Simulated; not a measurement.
Property card for Mg2Si

Mg2Si:
```yaml
crystal:
  lattice:
    - [0.00000, 3.16294, 3.16294]
    - [3.16294, 0.00000, 3.16294]
    - [3.16294, 3.16294, 0.00000]
  atoms:
    - { symbol: Si, position: [0.00000, 0.00000, 0.00000] }
    - { symbol: Mg, position: [0.25000, 0.25000, 0.25000] }
    - { symbol: Mg, position: [0.75000, 0.75000, 0.75000] }
```

Space group Fm-3m (No. 225), fluorite or antifluorite type; conventional cell a = b = c = 6.3259 Å, α = β = γ = 90.00°.

Method: the unnamed program at the PBEsol level (PAW). The cell and atoms are relaxed at this level. Other levels are named where they apply.

**Cell and energy**

- Volume per atom = 21.10 Å³
- Density = 2.01 g/cm³
- Formation energy from the elements (no fitted shifts) = -0.16 eV/atom

**Electronic structure**

- Band gap: 0.11 eV (indirect)
- Valence-band maximum: at Γ
- Conduction-band minimum: at X (3 equivalent valleys)
- Smallest direct gap on the standard path: 1.87 eV
- Electron effective mass: 0.18, 0.18, 0.58 mₑ (principal values)
- Weight of the conduction-edge state by species (Voronoi cells): Mg 75 %, Si 25 %
- Hole effective mass, band 1 of 3 at the edge: 0.34 along [100], 9.1 along [110], 0.95 along [111] (mₑ)
- Hole effective mass, band 2 of 3 at the edge: 0.34 along [100], 0.34 along [110], 0.95 along [111] (mₑ)
- Hole effective mass, band 3 of 3 at the edge: 0.15 along [100], 0.10 along [110], 0.094 along [111] (mₑ)
- Weight of the valence-edge state by species (Voronoi cells): Si 70 %, Mg 30 %
- HSE06 gap on the PBEsol cell: 0.56 eV

**Mechanics**

- Bulk modulus (Birch–Murnaghan fit): 56.0 GPa
- Pressure derivative B′: 4.0
- Elastic constants (relaxed ions, GPa): C11 = 119, C12 = 24.6, C44 = 46.3
- Mechanical stability: stable (all eigenvalues of C positive)
- Hill bulk and shear moduli: 56.1 and 46.7 GPa
- Young's modulus: 110 GPa
- Poisson's ratio: 0.17
- Debye temperature from the elastic constants: 571 K

**Charges**

- Bader charges = Si -2.95, Mg +1.47 e

Measured values beside these (the calculation is for a static lattice, so differences also hold thermal and zero-point effects unless the basis says static lattice):

```tsv
quantity	measured	PBEsol	basis and source
gap (eV)	0.77	0.11; HSE06 0.56	indirect, Γ–X; temperature not stated; as given in Byungki Ryu, Sungjin Park, Eun-Ae Choi et al., Journal of the Korean Physical Society (2019), arXiv:1905.06140
B₀ (GPa)	55.0	56.0	temperature not stated; sources disagree; as given in M. Råsander, M. A. Moram, The Journal of Chemical Physics (2015), arXiv:1505.02379
C11 (GPa)	121	119	temperature not stated; as given in M. Råsander, M. A. Moram, The Journal of Chemical Physics (2015), arXiv:1505.02379
C12 (GPa)	22.0	24.6	temperature not stated; as given in M. Råsander, M. A. Moram, The Journal of Chemical Physics (2015), arXiv:1505.02379
C44 (GPa)	46.0	46.3	temperature not stated; as given in M. Råsander, M. A. Moram, The Journal of Chemical Physics (2015), arXiv:1505.02379
ΔH_f (eV/atom)	-0.27	-0.16	room temperature; 298 K; as given in Amanda Wang, Ryan Kingsbury, Matthew McDermott et al., Scientific Reports (2021), doi:10.1038/s41598-021-94550-5
```

Symmetry was held in the PBEsol relaxation. The references are the lowest solids computed at this level, not always the standard phases.

Potentials: the later of the program's two PAW sets.
